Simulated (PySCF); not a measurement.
# [NH4]+ (SMILES [NH4+]) at CISD/STO-3G

What is the energy change on altering one bond length of [NH4]+ at CISD/STO-3G? 

Program for the calculation: PySCF 2.14.0.

15 further runs of the same task are left out: 2 that didn't finish, 13 set aside as unsound or not needed.

**What is known from experiment.**

The rotational data for the gas-phase ion belong to the deuterated isotopologue $\mathrm{NH_3D^+}$, a prolate symmetric top. Its ground-state constant is $B_0 = 131412.1315 \pm 0.013$ MHz ($1\sigma$), from millimetre-wave action spectroscopy of ions in a 4 K trap, fitted together with earlier ro-vibrational data [2]. The $J_K = 1_0$–$0_0$ frequency, equal to $2B_0 - 4D_J$, is $262817 \pm 6$ MHz ($3\sigma$), derived from infrared laser spectra, in a discharge, of the isotopologue's $\nu_4$ band, which is an N–H stretch and not the bend that carries this label in $\mathrm{NH_4^+}$ [1]. Zero-point motion places $B_0$ slightly below the equilibrium constant.

The vibrational values come from infrared spectra of ions in ices. The $\nu_4$ bend lies near 1450 cm$^{-1}$ in unphotolysed HNCO/NH$_3$ ice warmed to 120 K [4], near 1475 cm$^{-1}$ in photolysed H$_2$O/CO$_2$/NH$_3$/O$_2$ ices at 160 K [4], and near 1490 cm$^{-1}$ in ion-irradiated H$_2$O:NH$_3$:CO ice at 13 K [3]. Differences in matrix, counterion and temperature may explain the spread. A broad feature at 3000 cm$^{-1}$ in the HNCO/NH$_3$ ice is assigned to $\nu_1$, following earlier literature, and blends with overtones and combinations [4]. That stretch is infrared-inactive in the free tetrahedral ion, so the feature is a doubtful measure of its frequency.

Sources

[1] "Improved determination of the 1(0)-0(0) rotational frequency of NH3D+ from the high resolution spectrum of the v4 infrared band" (2013, arXiv:1306.3792)
[2] "Laboratory rotational ground state transitions of NH$_3$D$^+$ and CF$^+$" (2016, arXiv:1607.02369)
[3] "Radiolysis of ammonia-containing ices by energetic, heavy and highly charged ions inside dense astrophysical environments" (2009, arXiv:0910.3595)
[4] "Origin of the 6.85 micron band near young stellar objects: The ammonium ion (NH4+) revisited" (2002, arXiv:astro-ph/0212230)

This is context; the session makes no direct comparison.

## Step 1: The molecule

[NH4]+ has 5 atoms, charge +1, and is taken as a singlet. As SMILES, `[NH4+]`. The shape is that of a PBE0-D4/def2-TZVP optimisation.

Bond lengths: N1–H2 1.024 Å, N1–H3 1.024 Å, N1–H4 1.024 Å, N1–H5 1.024 Å. Angles: H2–N1–H3 109.5°, H2–N1–H4 109.5°, H2–N1–H5 109.5°, H3–N1–H4 109.5°, H3–N1–H5 109.5°, H4–N1–H5 109.5°.

## Step 2: A single-point energy at CISD/STO-3G

calc.py

```python
from pyscf import gto, ci

mol = gto.M(
    atom='''
N      0.000019     0.000019     0.000000
H      0.856670    -0.846333     1.513690
H     -1.837626     0.408521     0.444482
H      0.045240    -1.197066    -1.518678
H      0.935717     1.634859    -0.439513
''',
    verbose=4,
    basis='sto-3g',
    charge=1,
    unit='bohr',
    spin=0,
    max_memory=1860,
)

myscf = mol.RHF()
myscf.conv_tol = 1e-10
myscf.kernel()
if not myscf.converged:
    myscf = myscf.newton().run(myscf.mo_coeff, myscf.mo_occ)

cisd = ci.CISD(myscf, frozen=1)
cisd.kernel()
etot = cisd.e_tot
print('Final energy', etot)
```

Run with:

```bash
OMP_NUM_THREADS=1 python calc.py
```

What it wrote:

```text
PySCF version 2.14.0

[INPUT] num. atoms = 5
[INPUT] num. electrons = 10
[INPUT] charge = 1
[INPUT] spin (= nelec alpha-beta = 2S) = 0
[INPUT] symmetry False subgroup None
[INPUT] Mole.unit = bohr
[INPUT] Symbol           X                Y                Z      unit          X                Y                Z       unit  Magmom
[INPUT]  1 N      0.000010054367   0.000010054367   0.000000000000 AA    0.000019000000   0.000019000000   0.000000000000 Bohr   0.0
[INPUT]  2 H      0.453330241279  -0.447860136450   0.801010252397 AA    0.856670000000  -0.846333000000   1.513690000000 Bohr   0.0
[INPUT]  3 H     -0.972429801394   0.216180003382   0.235209745064 AA   -1.837626000000   0.408521000000   0.444482000000 Bohr   0.0
[INPUT]  4 H      0.023939977022  -0.633460047167  -0.803649788326 AA    0.045240000000  -1.197066000000  -1.518678000000 Bohr   0.0
[INPUT]  5 H      0.495160112270   0.865130125867  -0.232580263503 AA    0.935717000000   1.634859000000  -0.439513000000 Bohr   0.0

nuclear repulsion = 16.3752692836985
number of shells = 7
number of NR pGTOs = 27
number of NR cGTOs = 9
basis = sto-3g
ecp = {}

******** <class 'pyscf.scf.hf.RHF'> ********
method = RHF
initial guess = minao
damping factor = 0
level_shift factor = 0
DIIS = <class 'pyscf.scf.diis.CDIIS'>
diis_start_cycle = 1
diis_space = 8
diis_damp = 0
SCF conv_tol = 1e-10
SCF conv_tol_grad = None
SCF max_cycles = 50
direct_scf = True
direct_scf_tol = 1e-13
Set gradient conv threshold to 1e-05
Initial guess from minao.
init E= -56.0868129793843
  HOMO = -0.573349420358027  LUMO = 0.446086098162338  gap/eV = 27.74025
cycle= 1 E= -55.8573865661655  delta_E= 0.229  |g|= 0.187  |ddm|= 2.16
  HOMO = -1.04401275279138  LUMO = 0.209302339969503  gap/eV = 34.10444
cycle= 2 E= -55.8666393720667  delta_E= -0.00925  |g|= 0.0473  |ddm|= 0.272
  HOMO = -1.00673003949043  LUMO = 0.234741363685893  gap/eV = 33.78216
cycle= 3 E= -55.8672499673225  delta_E= -0.000611  |g|= 0.000366  |ddm|= 0.0547
  HOMO = -1.00683289922387  LUMO = 0.234822950962301  gap/eV = 33.78718
cycle= 4 E= -55.8672499766947  delta_E= -9.37e-09  |g|= 2.79e-05  |ddm|= 0.000209
  HOMO = -1.00682721849387  LUMO = 0.234827869349902  gap/eV = 33.78716
cycle= 5 E= -55.8672499769933  delta_E= -2.99e-10  |g|= 7.38e-07  |ddm|= 5.4e-05
  HOMO = -1.00682786241181  LUMO = 0.234828300725037  gap/eV = 33.78719
cycle= 6 E= -55.8672499769934  delta_E= -1.14e-13  |g|= 2.66e-07  |ddm|= 6.15e-07
  HOMO = -1.00682817808708  LUMO = 0.234828568685868  gap/eV = 33.78720
Extra cycle  E= -55.8672499769933  delta_E= 4.26e-14  |g|= 5.92e-08  |ddm|= 3.76e-07
converged SCF energy = -55.8672499769933

******** <class 'pyscf.ci.cisd.RCISD'> ********
CISD nocc = 4, nmo = 8
frozen orbitals 1
max_cycle = 50
direct = 0
conv_tol = 1e-09
max_cycle = 50
max_space = 12
lindep = 0
nroots = 1
Init t2, MP2 energy = -0.0610938831948453
RCISD converged
E(RCISD) = -55.94511972912464  E_corr = -0.07786975213129743
Final energy -55.94511972912464
```

Run time: 0.58 s. Hardware: 1 thread of Arm Neoverse V2, shared host; peak memory 0.12 GiB.

## Step 3: The distorted shape at the same level

start.xyz

```xyz
5
H4N
N     -0.396096    -0.692061     0.186057
H      0.057224    -1.139931     0.987067
H     -1.368536    -0.475891     0.421267
H     -0.372166    -1.325531    -0.617593
H      0.495160     0.865130    -0.232580
```

run.py

```python
from pyscf import gto, scf, ci

mol = gto.Mole()
mol.atom = 'start.xyz'
mol.charge = 1
mol.max_memory = 1860
mol.basis = 'sto-3g'
mol.verbose = 3
mol.build()

mf = scf.RHF(mol)
mf.conv_tol = 1e-10
mf.kernel()
if not mf.converged:
    mf = mf.newton().run(mf.mo_coeff, mf.mo_occ)

cisd = ci.CISD(mf, frozen=1)
cisd.kernel()
etot = cisd.e_tot
print('E = %.10f Eh' % etot)
```

Run with:

```bash
OMP_NUM_THREADS=1 python run.py
```

What it wrote:

```text
converged SCF energy = -55.6695378665297
E(RCISD) = -55.7853435693936  E_corr = -0.1158057028638511
E = -55.7853435694 Eh
```

It took 0.52 s on 1 thread of Arm Neoverse V2, shared host; peak memory 0.1 GiB.

## Step 4: Summary of results

Level: CISD/STO-3G, 1 core orbital frozen.

| quantity | value |
| --- | --- |
| first shape: total energy | -55.94512 Eh |
| first shape: HOMO energy (Hartree–Fock orbitals) | -27.40 eV |
| first shape: LUMO energy (Hartree–Fock orbitals) | 6.39 eV |
| first shape: HOMO–LUMO gap (Hartree–Fock orbitals) | 33.79 eV |
| first shape: correlation energy (1 core orbital frozen) | -77.9 mEh |
| distorted shape: total energy | -55.78534 Eh |
| distorted shape: HOMO energy (Hartree–Fock orbitals) | -20.24 eV |
| distorted shape: LUMO energy (Hartree–Fock orbitals) | -5.10 eV |
| distorted shape: HOMO–LUMO gap (Hartree–Fock orbitals) | 15.14 eV |
| distorted shape: correlation energy (1 core orbital frozen) | -115.8 mEh |
| energy change with the N1–H5 bond stretched from 1.024 to 1.842 Å | 4.348 eV |

In words: With the N1–H5 bond stretched from 1.024 to 1.842 Å the energy rises by 4.35 eV (419 kJ/mol). The first shape isn't relaxed at this level, so the change isn't measured from a minimum. The minimal basis adds a large error of its own.
